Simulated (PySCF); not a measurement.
# From one method to the next for Na2, part 2 of 2

PySCF 2.14.0; each run moves one setting of the base script, with the edits that it forces. Earlier steps stand in the parts before.

## 4. Stability test

Variant 2 changes step after the SCF: eomee → stability.

input.py

```python
from pyscf import gto, scf

mol = gto.M(
    atom='Na 0 0 0; Na 0 0 3.15',
    basis='crenbl',
    ecp={'Na': 'crenbl'},
    charge=0,
    spin=0,
    verbose=4,
)
mf = scf.RHF(mol)
mf.kernel()
mf.stability(internal=True, external=True)
mf.dip_moment()
print('orbital energies (hartree):', mf.mo_energy[..., max(0, mol.nelec[1]-3):mol.nelec[0]+3].round(4))
```

The run is started by

```sh
$ OMP_NUM_THREADS=1 python input.py
```

The program printed, cut to the lines that bear on the results:

```text
[lines on the frontier levels of each cycle are left out]
[... 36 set-up lines left out, the same as in an earlier log ...]
init E= -90.2925685168645
cycle= 1 E= -94.9078910882229  delta_E= -4.62  |g|= 0.385  |ddm|= 0.998
cycle= 2 E= -94.9088087476988  delta_E= -0.000918  |g|= 0.0144  |ddm|= 0.0467
cycle= 3 E= -94.9088217413315  delta_E= -1.3e-05  |g|= 0.00407  |ddm|= 0.0106
cycle= 4 E= -94.9088231396486  delta_E= -1.4e-06  |g|= 0.000549  |ddm|= 0.0018
cycle= 5 E= -94.9088232008964  delta_E= -6.12e-08  |g|= 3.77e-05  |ddm|= 0.00128
cycle= 6 E= -94.9088232026462  delta_E= -1.75e-09  |g|= 3.53e-06  |ddm|= 0.000326
cycle= 7 E= -94.9088232026712  delta_E= -2.51e-11  |g|= 3.09e-07  |ddm|= 4.52e-05
Extra cycle  E= -94.9088232026714  delta_E= -1.56e-13  |g|= 9.17e-08  |ddm|= 2.42e-06
converged SCF energy = -94.9088232026714
rhf_internal: lowest eigs of H = [0.48782875 0.77715676 0.96874509]
<class 'pyscf.scf.hf.RHF'> wavefunction is stable in the internal stability analysis
rhf_real2complex: lowest eigs of H = [0.05503051 0.15650396 0.1985211 ]
<class 'pyscf.scf.hf.RHF'> wavefunction is stable in the real -> complex stability analysis
rhf_external: lowest eigs of H = [-0.03096007  0.11775614  0.17239339]
<class 'pyscf.scf.hf.RHF'> wavefunction has an RHF/RKS -> UHF/UKS instability
Dipole moment(X, Y, Z, Debye): -0.00000,  0.00000,  0.00000
orbital energies (hartree): [-1.5128 -1.5128 -0.1674  0.0058  0.1256  0.1729]
```

Run time: 0.69 s. Hardware: 1 thread of Arm Neoverse V2, shared host.

Result: E(SCF) = -94.908823 Eh (no change), 7 cycles, μ = 0.00 D, internal stable; real -> complex stable; RHF/RKS -> UHF/UKS unstable.

## 5. Bhandhlyp (RKS)

Variant 3 changes functional: none (Hartree–Fock) → bhandhlyp; SCF type: RHF → RKS; step after the SCF: eomee → analyze.

input.py

```python
from pyscf import gto, dft

mol = gto.M(
    atom='Na 0 0 0; Na 0 0 3.15',
    basis='crenbl',
    ecp={'Na': 'crenbl'},
    charge=0,
    spin=0,
    verbose=4,
)
mf = dft.RKS(mol, xc='bhandhlyp')
mf.kernel()
mf.mulliken_pop()
mf.dip_moment()
print('orbital energies (hartree):', mf.mo_energy[..., max(0, mol.nelec[1]-3):mol.nelec[0]+3].round(4))
```

The run is started by

```sh
$ OMP_NUM_THREADS=1 python input.py
```

The program printed:

```text
[... 20 set-up lines left out, the same as in an earlier log ...]
******** <class 'pyscf.dft.rks.RKS'> ********
method = RKS
[... 12 set-up lines left out, the same as in an earlier log ...]
XC library pyscf.dft.libxc version 7.0.0
    S. Lehtola, C. Steigemann, M. J.T. Oliveira, and M. A.L. Marques.,  SoftwareX 7, 1–5 (2018)
XC functionals = bhandhlyp
    A. D. Becke.,  J. Chem. Phys. 98, 1372 (1993)
    Defined through Gaussian implementation.
radial grids:
    Treutler-Ahlrichs [JCP 102, 346 (1995); DOI:10.1063/1.469408] (M4) radial grids
[... 1 set-up line left out, the same as in an earlier log ...]
becke partition: Becke, JCP 88, 2547 (1988); DOI:10.1063/1.454033
pruning grids: <function nwchem_prune>
grids dens level: 3
symmetrized grids: False
atomic radii adjust function: <function treutler_atomic_radii_adjust>
small_rho_cutoff = 0
[... 2 set-up lines left out, the same as in an earlier log ...]
tot grids = 36200
init E= -90.9931995590792
  HOMO = -0.15036790549659  LUMO = -0.0599143518515048  gap/eV = 2.46137
cycle= 1 E= -95.5615027557132  delta_E= -4.57  |g|= 0.199  |ddm|= 1.02
  HOMO = -0.148795538922166  LUMO = -0.0338942570407865  gap/eV = 3.12662
cycle= 2 E= -95.5619527376397  delta_E= -0.00045  |g|= 0.04  |ddm|= 0.0344
  HOMO = -0.1497017066981  LUMO = -0.0344715327373999  gap/eV = 3.13557
cycle= 3 E= -95.5620459949604  delta_E= -9.33e-05  |g|= 0.02  |ddm|= 0.0168
  HOMO = -0.149493016721742  LUMO = -0.0343103683282644  gap/eV = 3.13428
cycle= 4 E= -95.5620778291562  delta_E= -3.18e-05  |g|= 7.32e-05  |ddm|= 0.00532
  HOMO = -0.14948958520562  LUMO = -0.0343046242114298  gap/eV = 3.13434
cycle= 5 E= -95.5620778301612  delta_E= -1.01e-09  |g|= 4.12e-06  |ddm|= 0.00011
  HOMO = -0.149488581672751  LUMO = -0.0343037538827122  gap/eV = 3.13434
cycle= 6 E= -95.562077830165  delta_E= -3.75e-12  |g|= 2.56e-07  |ddm|= 1.2e-05
  HOMO = -0.149488487867776  LUMO = -0.0343036723648051  gap/eV = 3.13434
Extra cycle  E= -95.562077830165  delta_E= -5.68e-14  |g|= 1.32e-07  |ddm|= 1.17e-06
converged SCF energy = -95.562077830165
 ** Mulliken pop  **
pop of  0 Na 2s          -0.07862
pop of  0 Na 3s           1.18192
pop of  0 Na 4s           0.91282
pop of  0 Na 5s          -0.04351
pop of  0 Na 6s           0.49261
pop of  0 Na 7s           0.53483
pop of  0 Na 2px          0.05471
pop of  0 Na 2py          0.05471
pop of  0 Na 2pz          0.05470
pop of  0 Na 3px          0.49270
pop of  0 Na 3py          0.49270
pop of  0 Na 3pz          0.49258
pop of  0 Na 4px          0.96824
pop of  0 Na 4py          0.96824
pop of  0 Na 4pz          0.96796
pop of  0 Na 5px          0.48435
pop of  0 Na 5py          0.48435
pop of  0 Na 5pz          0.48473
pop of  1 Na 2s          -0.07862
pop of  1 Na 3s           1.18192
pop of  1 Na 4s           0.91282
pop of  1 Na 5s          -0.04351
pop of  1 Na 6s           0.49261
pop of  1 Na 7s           0.53483
pop of  1 Na 2px          0.05471
pop of  1 Na 2py          0.05471
pop of  1 Na 2pz          0.05470
pop of  1 Na 3px          0.49270
pop of  1 Na 3py          0.49270
pop of  1 Na 3pz          0.49258
pop of  1 Na 4px          0.96824
pop of  1 Na 4py          0.96824
pop of  1 Na 4pz          0.96796
pop of  1 Na 5px          0.48435
pop of  1 Na 5py          0.48435
pop of  1 Na 5pz          0.48473
 ** Mulliken atomic charges  **
charge of    0Na =     -0.00000
charge of    1Na =      0.00000
Dipole moment(X, Y, Z, Debye): -0.00000,  0.00000,  0.00000
orbital energies (hartree): [-1.2887 -1.2886 -0.1495 -0.0343  0.0814  0.1178]
```

Run time: 0.91 s. Hardware: 1 thread of Arm Neoverse V2, shared host.

Result: E(SCF) = -95.562078 Eh, 6 cycles, μ = 0.00 D.

## 6. EOM-IP

Variant 4 changes step after the SCF: eomee → eomip; number of roots: 3 → 6.

input.py

```python
from pyscf import gto, scf, cc

mol = gto.M(
    atom='Na 0 0 0; Na 0 0 3.15',
    basis='crenbl',
    ecp={'Na': 'crenbl'},
    charge=0,
    spin=0,
    verbose=4,
)
mf = scf.RHF(mol)
mf.kernel()
mycc = cc.CCSD(mf)
mycc.kernel()
e = mycc.ipccsd(nroots=6)[0]
print('roots (eV) =', (e*27.211386).round(3))
mf.dip_moment()
print('orbital energies (hartree):', mf.mo_energy[..., max(0, mol.nelec[1]-3):mol.nelec[0]+3].round(4))
```

The run is started by

```sh
$ OMP_NUM_THREADS=1 python input.py
```

The program printed:

```text
[... 36 set-up lines left out, the same as in an earlier log ...]
init E= -90.2925685168645
  HOMO = -0.14524992122534  LUMO = -0.0248057983017982  gap/eV = 3.27745
cycle= 1 E= -94.9078910882229  delta_E= -4.62  |g|= 0.385  |ddm|= 0.998
  HOMO = -0.167393562926291  LUMO = 0.00563996544489953  gap/eV = 4.70848
cycle= 2 E= -94.9088087476988  delta_E= -0.000918  |g|= 0.0144  |ddm|= 0.0467
  HOMO = -0.167490114401641  LUMO = 0.00570064900104139  gap/eV = 4.71276
cycle= 3 E= -94.9088217413315  delta_E= -1.3e-05  |g|= 0.00407  |ddm|= 0.0106
  HOMO = -0.167416759032432  LUMO = 0.00577682401883672  gap/eV = 4.71284
cycle= 4 E= -94.9088231396486  delta_E= -1.4e-06  |g|= 0.000549  |ddm|= 0.0018
  HOMO = -0.167392684917566  LUMO = 0.00581318463480374  gap/eV = 4.71317
cycle= 5 E= -94.9088232008964  delta_E= -6.12e-08  |g|= 3.77e-05  |ddm|= 0.00128
  HOMO = -0.167382872918173  LUMO = 0.00582424321700481  gap/eV = 4.71321
cycle= 6 E= -94.9088232026462  delta_E= -1.75e-09  |g|= 3.53e-06  |ddm|= 0.000326
  HOMO = -0.167381426962788  LUMO = 0.00582573557966359  gap/eV = 4.71321
cycle= 7 E= -94.9088232026712  delta_E= -2.51e-11  |g|= 3.09e-07  |ddm|= 4.52e-05
  HOMO = -0.167381347671597  LUMO = 0.00582581129801962  gap/eV = 4.71321
Extra cycle  E= -94.9088232026714  delta_E= -1.56e-13  |g|= 9.17e-08  |ddm|= 2.42e-06
converged SCF energy = -94.9088232026714

******** <class 'pyscf.cc.ccsd.CCSD'> ********
CC2 = 0
CCSD nocc = 9, nmo = 36
max_cycle = 50
direct = 0
conv_tol = 1e-07
conv_tol_normt = 1e-05
diis_space = 6
diis_start_cycle = 0
diis_start_energy_diff = 1e+09
Init t2, MP2 energy = -95.1593391044201  E_corr(MP2) -0.250515901748704
Init E_corr(CCSD) = -0.250515901748715
cycle = 1  E_corr(CCSD) = -0.253174127694885  dE = -0.00265822595  norm(t1,t2) = 0.0685634
cycle = 2  E_corr(CCSD) = -0.258187549589696  dE = -0.00501342189  norm(t1,t2) = 0.0382713
cycle = 3  E_corr(CCSD) = -0.261470532957566  dE = -0.00328298337  norm(t1,t2) = 0.0216887
cycle = 4  E_corr(CCSD) = -0.26118569731399  dE = 0.000284835644  norm(t1,t2) = 0.00153466
cycle = 5  E_corr(CCSD) = -0.261122300075879  dE = 6.33972381e-05  norm(t1,t2) = 0.000404279
cycle = 6  E_corr(CCSD) = -0.261147856200043  dE = -2.55561242e-05  norm(t1,t2) = 9.4684e-05
cycle = 7  E_corr(CCSD) = -0.261149076188952  dE = -1.21998891e-06  norm(t1,t2) = 2.96327e-05
cycle = 8  E_corr(CCSD) = -0.26114817381217  dE = 9.02376782e-07  norm(t1,t2) = 7.54242e-06
cycle = 9  E_corr(CCSD) = -0.261148011656185  dE = 1.62155984e-07  norm(t1,t2) = 2.11769e-06
cycle = 10  E_corr(CCSD) = -0.261147960315787  dE = 5.13403984e-08  norm(t1,t2) = 7.50756e-07
CCSD converged
E(CCSD) = -95.16997116298717  E_corr = -0.2611479603157869

******** <class 'pyscf.cc.eom_rccsd.EOMIP'> ********
max_space = 20
max_cycle = 50
conv_tol = 1e-07
partition = None
EOM-CCSD root 0 E = 0.1763369376694197  qpwt = 0.977993  conv = True
EOM-CCSD root 1 E = 0.2642439652882502  qpwt = 5.80095e-06  conv = True
EOM-CCSD root 2 E = 0.3824371726561152  qpwt = 0.0272779  conv = True
EOM-CCSD root 3 E = 0.4258842426554182  qpwt = 3.95262e-07  conv = True
EOM-CCSD root 4 E = 1.004460359946527  qpwt = 1.40403e-06  conv = True
EOM-CCSD root 5 E = 1.033374272333183  qpwt = 2.16682e-05  conv = True
roots (eV) = [ 4.798  7.19  10.407 11.589 27.333 28.12 ]
Dipole moment(X, Y, Z, Debye): -0.00000,  0.00000,  0.00000
orbital energies (hartree): [-1.5128 -1.5128 -0.1674  0.0058  0.1256  0.1729]
```

Wall time 1.2 s (1 thread of Arm Neoverse V2, shared host).

This run: E(SCF) = -94.908823 Eh (no change), 7 cycles, E(CCSD) − E(SCF) = -0.26115 Eh, μ = 0.00 D, ionisation roots 4.798, 7.190, 10.407, 11.589, 27.333 eV.

## 7. R2scan (RKS)

Variant 5 changes functional: none (Hartree–Fock) → r2scan; SCF type: RHF → RKS; step after the SCF: eomee → analyze.

input.py

```python
from pyscf import gto, dft

mol = gto.M(
    atom='Na 0 0 0; Na 0 0 3.15',
    basis='crenbl',
    ecp={'Na': 'crenbl'},
    charge=0,
    spin=0,
    verbose=4,
)
mf = dft.RKS(mol, xc='r2scan')
mf.kernel()
mf.mulliken_pop()
mf.dip_moment()
print('orbital energies (hartree):', mf.mo_energy[..., max(0, mol.nelec[1]-3):mol.nelec[0]+3].round(4))
```

The run is started by

```sh
$ OMP_NUM_THREADS=1 python input.py
```

The program printed, cut to the lines that bear on the results:

```text
[lines on the frontier levels of each cycle are left out]
[... 36 set-up lines left out, the same as in an earlier log ...]
XC functionals = r2scan
    J. W. Furness, A. D. Kaplan, J. Ning, J. P. Perdew, and J. Sun.,  J. Phys. Chem. Lett. 11, 8208-8215 (2020)
    J. W. Furness, A. D. Kaplan, J. Ning, J. P. Perdew, and J. Sun.,  J. Phys. Chem. Lett. 11, 9248-9248 (2020)
    J. W. Furness, A. D. Kaplan, J. Ning, J. P. Perdew, and J. Sun.,  J. Phys. Chem. Lett. 11, 8208-8215 (2020)
    J. W. Furness, A. D. Kaplan, J. Ning, J. P. Perdew, and J. Sun.,  J. Phys. Chem. Lett. 11, 9248-9248 (2020)
[... 12 set-up lines left out, the same as in an earlier log ...]
init E= -91.0173920287455
cycle= 1 E= -95.5626079708857  delta_E= -4.55  |g|= 0.0682  |ddm|= 1.02
cycle= 2 E= -95.5628541909836  delta_E= -0.000246  |g|= 0.0468  |ddm|= 0.105
cycle= 3 E= -95.5630354215579  delta_E= -0.000181  |g|= 0.00474  |ddm|= 0.0146
cycle= 4 E= -95.5630372202958  delta_E= -1.8e-06  |g|= 0.000108  |ddm|= 0.00259
cycle= 5 E= -95.5630372228233  delta_E= -2.53e-09  |g|= 9.41e-06  |ddm|= 0.000415
cycle= 6 E= -95.5630372228522  delta_E= -2.89e-11  |g|= 1.44e-07  |ddm|= 5.35e-05
Extra cycle  E= -95.5630372228521  delta_E= 2.84e-14  |g|= 8.16e-08  |ddm|= 8.23e-07
converged SCF energy = -95.5630372228521
 ** Mulliken pop  **
pop of  0 Na 2s          -0.07866
pop of  0 Na 3s           1.18478
pop of  0 Na 4s           0.91590
pop of  0 Na 5s          -0.07127
pop of  0 Na 6s           0.49937
pop of  0 Na 7s           0.55012
pop of  0 Na 2px          0.05384
pop of  0 Na 2py          0.05384
pop of  0 Na 2pz          0.05383
pop of  0 Na 3px          0.49291
pop of  0 Na 3py          0.49291
pop of  0 Na 3pz          0.49280
pop of  0 Na 4px          0.96948
pop of  0 Na 4py          0.96948
pop of  0 Na 4pz          0.96933
pop of  0 Na 5px          0.48377
pop of  0 Na 5py          0.48377
pop of  0 Na 5pz          0.48378
pop of  1 Na 2s          -0.07866
pop of  1 Na 3s           1.18478
pop of  1 Na 4s           0.91590
pop of  1 Na 5s          -0.07127
pop of  1 Na 6s           0.49937
pop of  1 Na 7s           0.55012
pop of  1 Na 2px          0.05384
pop of  1 Na 2py          0.05384
pop of  1 Na 2pz          0.05383
pop of  1 Na 3px          0.49291
pop of  1 Na 3py          0.49291
pop of  1 Na 3pz          0.49280
pop of  1 Na 4px          0.96948
pop of  1 Na 4py          0.96948
pop of  1 Na 4pz          0.96933
pop of  1 Na 5px          0.48377
pop of  1 Na 5py          0.48377
pop of  1 Na 5pz          0.48378
 ** Mulliken atomic charges  **
charge of    0Na =      0.00000
charge of    1Na =     -0.00000
Dipole moment(X, Y, Z, Debye): -0.00000,  0.00000, -0.00000
orbital energies (hartree): [-1.0801 -1.08   -0.1192 -0.063   0.0689  0.1098]
```

Wall time 1.2 s (1 thread of Arm Neoverse V2, shared host).

Result: E(SCF) = -95.563037 Eh, 6 cycles, μ = 0.00 D.

## 8. Side by side

The summary covers parts 1 to 2.

| run | E(SCF) (hartree) | from base (eV) | cycles | gap (eV) | after the SCF |
| --- | --- | --- | --- | --- | --- |
| base | -94.908823 | 0 | 7 | 4.71 | CCSD correlation -7.106 eV, first root 0.71 eV |
| CASSCF | -94.908823 | 0.0000 | 7 | 4.71 | CASSCF correlation -0.691 eV |
| stability test | -94.908823 | 0.0000 | 7 | 4.71 | unstable: RHF/RKS -> UHF/UKS |
| bhandhlyp (RKS) | -95.562078 | not comparable | 6 | 3.13 | n/a |
| EOM-IP | -94.908823 | 0.0000 | 7 | 4.71 | CCSD correlation -7.106 eV, first root 4.80 eV |
| r2scan (RKS) | -95.563037 | not comparable | 6 | 1.53 | n/a |

Wall time on 1 thread of Arm Neoverse V2, shared host, start-up included: base 2.2 s; CASSCF 3.7 s; stability test 0.69 s; bhandhlyp (RKS) 0.91 s; EOM-IP 1.2 s; r2scan (RKS) 1.2 s.

In words: The gap between the frontier levels is 1.5 eV with r2scan (0 % exact exchange) and 3.1 eV with bhandhlyp (50 %): exact exchange opens it. Total energies of different functionals can't be compared with each other; differences within one functional can.
